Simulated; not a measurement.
In plane-wave PAW r²SCAN, LiTaO3 in the trigonal phase (R3c; Li on 6a, Ta on 6a, O on 18b) relaxes to a = 5.136 Å, c = 13.796 Å. Ta has 6 nearest neighbours from 1.91 Å (octahedral). Its formation energy from the elements is -2.93 eV/atom, with no fitted shifts.

The Kohn–Sham gap is 4.36 eV (smallest direct gap 4.39 eV). HSE06 on the same cell gives 5.42 eV. Gap from r²SCAN with spin–orbit coupling: 4.23 eV.

An equation-of-state fit gives a bulk modulus of 128 GPa. The relaxed-ion elastic constants in GPa are C11 = 243, C12 = 52.9, C13 = 85.4, C14 = -8.6, C33 = 287, C44 = 97.5. The elastic constants imply a Debye temperature near 534 K. Perturbation theory gives ε∞ = 4.61 (xx = yy), 4.66 (zz). Letting the ions move raises it to ε0 = 39.4 (xx = yy), 34.5 (zz). Born charges are Li +1.11, Ta +7.18, O -2.76 e. Without the LO–TO term the highest mode at Γ lies at 920 cm⁻¹. Bader charges are Li +0.91, Ta +3.05, O -1.32 e.

Measured, for comparison: gap (eV) 3.93 [experimental column, as cited; temperature not stated; as given in arXiv:1204.4024] against 4.36 (4.23 with spin–orbit coupling); HSE06 5.42; ΔH_f (eV/atom) -2.94 [room temperature; 298 K; as given in Amanda Wang, Ryan Kingsbury, Matthew McDermott et al., Scientific Reports (2021), doi:10.1038/s41598-021-94550-5] against -2.93. The calculation is for a static lattice.

The r²SCAN relaxation kept the symmetry of its start. The run is not spin-polarised. The references are the lowest solids computed at this level, not always the standard phases (solids in place of the gases). Scalar-relativistic: spin–orbit coupling is off unless named, which matters more the heavier the elements.

Potentials: the earlier of the program's two PAW sets. The files were generated under PBE; for other functionals the program regenerates the frozen cores, and for LDA and PBEsol the local potential too.
